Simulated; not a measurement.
# How well does each level of theory give the work function of the (110) face of fcc Cu?

Reference value: 4.56 ± 0.1 eV (measured, temperature not stated; as tabulated in Patra et al. (2017), arXiv:1702.08515).

```tsv
level (code)	value (eV)	difference (eV)
LDA	4.82	+0.26
PBE	4.44	-0.12
PBEsol	4.56	0.00
```

The best agreement in this table is that of PBEsol (0.00 eV). LDA (+0.26 eV) misses by most. Within 0.3 eV: LDA, PBE, PBEsol.

Computed faces are unreconstructed. Each level is taken at its own relaxed cell. The program's density-functional and Hartree–Fock values are scalar-relativistic unless marked +SOC, with PAW data made under PBE.

Differences are worked out from the printed values.

The program is a quantum-chemistry and plane-wave code.
